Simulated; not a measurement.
# C2F2OS: reading failed and doubtful runs

3 inputs were typed for C2F2OS. Each is run as it stands; the log then has to tell whether the result can be used.

Program: an electronic-structure code, Gaussian basis. Level of theory: the settings change from run to run. These are calculated values, not measurements.

### 1 The geometry

The structure was relaxed beforehand with PBE0-D4 in a triple-zeta def2 set.

SMILES `O=C1SC1(F)F`, 6 atoms, charge 0, spin multiplicity 1.

Atoms are counted from 1 here; the program's logs count them from 0.

Bond lengths: O1–C2 1.180 Å, C2–S3 1.769 Å, C2–C4 1.461 Å, S3–C4 1.817 Å, C4–F5 1.329 Å, C4–F6 1.329 Å. Angles: O1–C2–S3 143.2°, O1–C2–C4 149.1°, S3–C2–C4 67.7°, C2–S3–C4 48.1°, C2–C4–S3 64.2°, C2–C4–F5 120.8°, C2–C4–F6 120.8°, S3–C4–F5 118.0°, S3–C4–F6 118.0°, F5–C4–F6 109.0°.

### 2 Try 1

in.yaml

```yaml
crystal:
  periodic: [false, false, false]
  atoms:
    - {symbol: O, position_ang: [0.929542, -1.586154, 0.863981]}
    - {symbol: C, position_ang: [0.244589, -0.838904, 0.259189]}
    - {symbol: S, position_ang: [-1.149631, -0.759069, -0.827267]}
    - {symbol: C, position_ang: [-0.078711, 0.532469, -0.128534]}
    - {symbol: F, position_ang: [0.707945, 1.208196, -0.959828]}
    - {symbol: F, position_ang: [-0.611634, 1.379362, 0.746259]}
basis:
  gaussian: {orbitals: def2-TZVPP, nuclear_model: gaussian}
hamiltonian: {xc: {name: r2SCAN50}, dispersion: d3bj}
scf: {lower_state_search: off}
outputs: {forces: true}
```

Run with:

```
$ dft run in.yaml --threads 2 --pin off --events-out ev --progress --plain --max-ram 4352MiB
```

Log:

```text
Error: YAML parse error: error: line 14 column 1: unknown field `outputs`, expected one of crystal, accuracy, basis, kpoints, hamiltonian, magnetization, projection, total_charge, correlation, batch, efield, external_charges, scf, relax, neb, saddle, md, ramp, phonons, dielectric, real_time, elastic, magnetic_configurations, gw, evaluate, workflow, output, checkpoint, execution
  --> <input>:14:1
   |
12 | hamiltonian: {xc: {name: r2SCAN50}, dispersion: d3bj}
13 | scf: {lower_state_search: off}
14 | outputs: {forces: true}
   | ^ unknown field `outputs`, expected one of crystal, accuracy, basis, kpoints, hamiltonian, magnetization, projection, total_charge, correlation, batch, efield, external_charges, scf, relax, neb, saddle, md, ramp, phonons, dielectric, real_time, elastic, magnetic_configurations, gw, evaluate, workflow, output, checkpoint, execution
```

Wall time 0.05 s (2 threads of Arm Neoverse V1, shared host).

What is wrong: The program refused the input. The input holds a key that doesn't belong there. To mend it, remove the key, or spell it as the input reference has it.

### 3 Try 2

in.yaml

```yaml
crystal:
  periodic: [false, false, false]
  atoms:
    - {symbol: O, position_ang: [0.929542, -1.586154, 0.863981]}
    - {symbol: C, position_ang: [0.244589, -0.838904, 0.259189]}
    - {symbol: S, position_ang: [-1.149631, -0.759069, -0.827267]}
    - {symbol: C, position_ang: [-0.078711, 0.532469, -0.128534]}
    - {symbol: F, position_ang: [0.707945, 1.208196, -0.959828]}
    - {symbol: F, position_ang: [-0.611634, 1.379362, 0.746259]}
basis:
  gaussian: {orbitals: aug-pcseg-2, final_grid: {core_spheres: 1, valence_spheres: 1, degree: 5}}
hamiltonian: {xc: {name: PBE}}
accuracy: high
output: {forces: true}
```

The command is unchanged.

Log, cut to the lines that bear on the results:

```text
Functional definition: PBE
  name "PBE"
  cite "Perdew, Burke & Ernzerhof, Phys. Rev. Lett. 77, 3865 (1996) doi:10.1103/PhysRevLett.77.3865"
  parent pbe
[...]
4328 factors; integrals over basis functions are off by at most 3.3e-9 eV
[...]
mean field -20362.51301469 eV, -748.3085510828 hartree, gradient 9.3e-8 eV, S^2 0.000000; 0 other end points of the search recorded, 0 dependent functions left out
[...]
reference -20362.51301477 eV, -748.3085510859 hartree; 27, 27 occupied and 253, 253 virtual orbitals, 4328 factors
Total energy: -20362.51301477 eV, -748.3085510859 hartree
Atom 0 at     0.929542    -1.586154     0.863981 Å, force   -19.569058    19.177203   -17.061271 eV/Å
Atom 1 at     0.244589    -0.838904     0.259189 Å, force     2.795546    -1.545250     2.316632 eV/Å
Atom 2 at    -1.149631    -0.759069    -0.827267 Å, force    16.860925     3.462633    12.694885 eV/Å
Atom 3 at    -0.078711     0.532469    -0.128534 Å, force     1.741811   -15.802138     2.934885 eV/Å
Atom 4 at     0.707945     1.208196    -0.959828 Å, force    -2.908707    -2.387314     2.136253 eV/Å
Atom 5 at    -0.611634     1.379362     0.746259 Å, force     1.079482    -2.905134    -3.021383 eV/Å
Dipole moment:    -0.284831    -0.034117    -0.216908 e Å
```

Run time: 38 s. Hardware: 2 threads of Arm Neoverse V1, shared host; peak memory 2.1 GiB.

What is wrong: The run converged, but a converged run isn't a right one. The integration grid is far too coarse. Its energy carries the error of the grid. Cure: drop final_grid and take the default grid.

### 4 Try 3

in.yaml

```yaml
crystal:
  periodic: [false, false, false]
  atoms:
    - {symbol: O, position_ang: [0.929542, -1.586154, 0.863981]}
    - {symbol: C, position_ang: [0.244589, -0.838904, 0.259189]}
    - {symbol: S, position_ang: [-1.149631, -0.759069, -0.827267]}
    - {symbol: C, position_ang: [-0.078711, 0.532469, -0.128534]}
    - {symbol: F, position_ang: [0.707945, 1.208196, -0.959828]}
    - {symbol: F, position_ang: [-0.611634, 1.379362, 0.746259]}
basis:
  gaussian: {orbitals: def2-TZVPP}
magnetization: {spin_polarized: true, initial_magnetization: 8}
hamiltonian: {xc: {name: HSE06}}
```

The command is unchanged.

Log, cut to the lines that bear on the results:

```text
Functional definition: HSE06
  name "HSE06"
  cite "Heyd, Scuseria & Ernzerhof, J. Chem. Phys. 118, 8207 (2003) doi:10.1063/1.1564060"
  cite "Krukau, Vydrov, Izmaylov & Scuseria, J. Chem. Phys. 125, 224106 (2006) doi:10.1063/1.2404663"
  cite "Heyd & Scuseria, J. Chem. Phys. 120, 7274 (2004) doi:10.1063/1.1668634"
  cite "Ernzerhof & Perdew, J. Chem. Phys. 109, 3313 (1998) doi:10.1063/1.476928"
  cite "Perdew, Burke & Ernzerhof, Phys. Rev. Lett. 77, 3865 (1996) doi:10.1103/PhysRevLett.77.3865"
  parent pbe
[...]
  # The whole range is PBE's own exchange, as in plane waves. The composition of these papers is wPBEh.
[...]
1138 factors; their error is unknown
73 factors; integrals over basis functions are off by at most 2.4e-7 eV
[...]
mean field -20352.56449012 eV, -747.9429495483 hartree, gradient 1.5e-5 eV, S^2 20.008134; 2 other end points of the search recorded, 0 dependent functions left out
reference -20352.56452620 eV, -747.9429508740 hartree; 31, 23 occupied and 166, 174 virtual orbitals, 1138 factors
Total energy: -20352.56452620 eV, -747.9429508740 hartree
```

It took 21 s on 2 threads of Arm Neoverse V1, shared host; peak memory 0.86 GiB.

What is wrong: It ended without an error, which proves nothing about the input. The spin is set far too high for this molecule. It asks for 8 unpaired electrons; the ground state has 0. Its energy belongs to an excited spin state, not the ground state. Cure: set initial_magnetization back to that of the ground state.

### 5 Summary

```tsv
try	level	ended	cause	time
1	r2SCAN50/def2-TZVPP	refused	the input holds a key that doesn't belong there	0.05 s
2	PBE/aug-pcseg-2	converged	the integration grid is far too coarse	38 s
3	HSE06/def2-TZVPP	converged	the spin is set far too high for this molecule	21 s
```

In words: 1 refused, 2 converged. A refusal costs next to no computing time. The dangerous case is the input that converges on a wrong geometry, charge, spin, basis or grid: often only a look at the input shows it.
